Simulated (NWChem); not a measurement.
# CH3N (methanimine) at PBE0/def2-SVPD

What is the vertical ionisation energy of CH3N (methanimine) at PBE0/def2-SVPD? 

The calculation is run with NWChem 7.3.0.

**The experiment to reproduce.**

NIST CCCBDB quotes, for the gas: dipole moment 2 D.

How close the calculation comes is told below.

### Step 1. The structure to begin with

CH3N: 5 atoms, total charge 0, spin state singlet. As SMILES, `C=N`. The shape is that of a PBE0-D4/def2-TZVP optimisation.

Bond lengths: C1–N2 1.261 Å, C1–H3 1.096 Å, C1–H4 1.092 Å, N2–H5 1.021 Å. Angles: C1–N2–H5 111.0°, N2–C1–H3 124.9°, N2–C1–H4 118.8°, H3–C1–H4 116.3°.

### Step 2. The energy at PBE0/def2-SVPD

File ch3n.nw:

```
start ch3n
title "CH3N"
memory total 2200 mb

geometry units angstrom noautosym nocenter noautoz
 C    -0.037200   -0.386500    0.038000
 N     0.623200    0.654300   -0.225900
 H    -1.090200   -0.400600    0.342700
 H     0.457500   -1.356900   -0.036200
 H     0.046700    1.489800   -0.118600
end

basis spherical bse
 * library def2-SVPD
end

dft
 xc pbe0
 grid fine
 convergence energy 1e-08
 iterations 100
 mulliken
 noprint "final vectors analysis"
end

task dft
```

The run is started by

```sh
$ nwchem ch3n.nw > ch3n.out
```

Log:

```text
[...]
          Wavefunction type:  closed shell.
          No. of atoms     :     5
          No. of electrons :    16
[...]
          Charge           :     0
          Spin multiplicity:     1
[...]
          AO basis - number of functions:    64
[...]
              XC Information
              --------------
                         PBE0 Method XC Functional
                     Hartree-Fock (Exact) Exchange  0.250
          PerdewBurkeErnzerhof Exchange Functional  0.750
            Perdew 1991 LDA Correlation Functional  1.000 local
           PerdewBurkeErnz. Correlation Functional  1.000 non-local
[...]
 d= 0,ls=0.0,diis     1    -94.4100092274 -1.27D+02  2.33D-02  3.00D-01     0.4
[...]
 d= 0,ls=0.0,diis    10    -94.4493369919 -2.10D-10  2.81D-07  1.82D-10     3.4
         Total DFT energy =      -94.449336991889
      One electron energy =     -192.092785358314
           Coulomb energy =       77.854167032174
    Exchange-Corr. energy =      -13.262638245138
 Nuclear repulsion energy =       33.051919579389
[...]
      Total Density - Mulliken Population Analysis
     ---------------------------------------------
    Atom       Charge   Shell Charges
 -----------   ------   -------------------------------------------------------
    1 C    6     5.52   1.98  0.95  0.04  0.02  2.03  0.51  0.05 -0.06
    2 N    7     7.23   1.99  1.06  0.48  0.20  2.33  1.13  0.03  0.03
    3 H    1     1.13   0.76  0.33  0.02  0.02
    4 H    1     1.19   0.76  0.39  0.02  0.02
    5 H    1     0.93   0.75  0.14  0.04 -0.01
[...]
```

It took 4.2 s on 1 thread of Intel Xeon 6975P-C (Granite Rapids), shared host; peak memory 0.11 GiB.

### Step 3. The doublet cation at the same level

File ch3n.nw:

```
start ch3n
title "CH3N"
memory total 2200 mb
charge 1
geometry noautosym nocenter noautoz
C    -0.037200   -0.386500    0.038000
N     0.623200    0.654300   -0.225900
H    -1.090200   -0.400600    0.342700
H     0.457500   -1.356900   -0.036200
H     0.046700    1.489800   -0.118600
end
basis spherical bse
* library def2-SVPD
end
dft
xc pbe0
mult 2
grid fine
convergence energy 1e-08
iterations 100
mulliken
noprint "final vectors analysis"
end
task dft energy
```

The run is started by

```sh
$ nwchem ch3n.nw > ch3n.out
```

Log:

```text
[...]
          Wavefunction type:  spin polarized.
          No. of atoms     :     5
          No. of electrons :    15
[...]
          Charge           :     1
          Spin multiplicity:     2
[...]
          AO basis - number of functions:    64
[...]
              XC Information
              --------------
                         PBE0 Method XC Functional
                     Hartree-Fock (Exact) Exchange  0.250
          PerdewBurkeErnzerhof Exchange Functional  0.750
            Perdew 1991 LDA Correlation Functional  1.000 local
           PerdewBurkeErnz. Correlation Functional  1.000 non-local
[...]
 d= 0,ls=0.0,diis     1    -93.9215106860 -1.27D+02  1.55D-02  2.75D-01     0.6
[...]
 d= 0,ls=0.0,diis    13    -94.0623216043 -1.08D-09  9.38D-08  3.66D-11     6.7
[...]
         Total DFT energy =      -94.062321604296
      One electron energy =     -186.601555568754
           Coulomb energy =       72.416150023683
    Exchange-Corr. energy =      -12.928835638614
 Nuclear repulsion energy =       33.051919579389
[...]
      Total Density - Mulliken Population Analysis
     ---------------------------------------------
    Atom       Charge   Shell Charges
 -----------   ------   -------------------------------------------------------
    1 C    6     5.47   1.99  0.98  0.07  0.02  2.00  0.42  0.04 -0.05
    2 N    7     6.83   1.99  1.07  0.37 -0.02  2.30  1.05  0.02  0.07
    3 H    1     0.91   0.69  0.20  0.03 -0.00
    4 H    1     1.00   0.70  0.26  0.03  0.01
    5 H    1     0.78   0.67  0.07  0.05 -0.00
[...]
      <S2> =      0.7643 (Exact =     0.7500)
[...]
```

Run time: 7.5 s. Hardware: 1 thread of Intel Xeon 6975P-C (Granite Rapids), shared host; peak memory 0.11 GiB.

### Step 4. Results

Level: PBE0/def2-SVPD.

| quantity | value |
| --- | --- |
| singlet CH3N: total energy | -94.44934 Eh |
| singlet CH3N: dipole moment | 2.01 D |
| doublet cation: total energy | -94.06232 Eh |
| doublet cation: ⟨S²⟩ | 0.764 |
| vertical ionisation energy (to the doublet cation) | 10.531 eV |

**Reading.** Removing an electron at fixed nuclei costs 10.53 eV (243 kcal/mol). At PBE0/def2-SVPD: The measured dipole moment is 2.00 D (NIST CCCBDB); the computed value is within 0.01 D.
